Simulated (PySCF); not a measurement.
# `[C-]#[N+]C`: ΔSCF against reference XPS values

Measured values to reproduce (core binding energies): C 1s of C1 292.37 eV [2]; C 1s of C3 293.35 eV [2]; N 1s of N2 (atom 2) 406.67 eV [2]. Sources and the comparison follow the method.

Species: C2H3N.
Atom-mapped SMILES: `[C-:1]#[N+:2][CH3:3]`

Structure used (PBE0-D3(BJ)/def2-SVP), in Å, numbered top down from 1:
```
atom  x, y, z in Å
C1     2.1038    0.2082    0.0067
N2     0.9383    0.0838   -0.0034
C3    -0.4605   -0.0664   -0.0156
H4    -0.7556   -0.8281   -0.7525
H5    -0.8192   -0.3790    0.9762
H6    -0.9437    0.8855   -0.2807
```

Computed with delta-SCF UKS SCAN, pcX-2 on the ionised atom, pcseg-1 elsewhere, spin-free X2C in PySCF. These are vertical core ionisation energies against the vacuum level, from separate self-consistent calculations with and without the core hole.

| atom | environment | level | this calculation (eV) | reference (eV) | difference (eV) | source |
| --- | --- | --- | --- | --- | --- | --- |
| C1 | isocyanide carbon | C 1s | 292.25 | 292.33 | -0.08 | [1] |
| C1 | isocyanide carbon | C 1s | 292.25 | 292.37 | -0.12 | [2] |
| C1 | isocyanide carbon | C 1s | 292.25 | 293.69 | -1.44 | [3] |
| C3 | N-methyl carbon | C 1s | 293.34 | 293.35 | -0.01 | [2] |
| C3 | N-methyl carbon | C 1s | 293.34 | 293.36 | -0.02 | [1] |
| C3 | N-methyl carbon | C 1s | 293.34 | 294.50 | -1.16 | [3] |
| N2 | isocyanide nitrogen | N 1s | 406.62 | 406.67 | -0.05 | [2] |
| N2 | isocyanide nitrogen | N 1s | 406.62 | 406.71 | -0.09 | [1] |
| N2 | isocyanide nitrogen | N 1s | 406.62 | 408.27 | -1.65 | [3] |

[1] computed, CVS-FCI/ACVTZ, gas; Reference energies for non-relativistic core ionization potentials, arXiv:2604.05920 Note: vertical, non-relativistic; basis ACVTZ (aug-cc-pCVXZ family as the paper defines it).
[2] measured, gas; Reference energies for non-relativistic core ionization potentials, arXiv:2604.05920
[3] computed, CVS-FCI/ACVDZ, gas; Reference energies for non-relativistic core ionization potentials, arXiv:2604.05920 Note: vertical, non-relativistic; basis ACVDZ (aug-cc-pCVXZ family as the paper defines it).

Task: How far is it from the measured entries?

Result: Over the 3 different measured values (3 distinct lines) the mean signed difference is -0.06 eV, the mean unsigned one 0.06 eV and the largest 0.12 eV; the computed references in the table aren't counted. The calculation is vertical and has no vibrational structure, and measured positions depend on the energy calibration.

Lowest listed C 1s: C1, bonded to N (triple bond). Highest, 1.09 eV above it: C3, bonded to N and 3 H.

The unrestricted hole states depart most from a pure doublet (⟨S²⟩ = 0.75; over 0.85 named) for C 1s of C1 (0.86), which makes this value less certain. Isolated species at its PBE0-D3(BJ)/def2-SVP geometry, gas phase.

On one thread of an Arm Neoverse V2, on a shared host, this took 4.4 s and 0.40 GiB of memory at its peak.
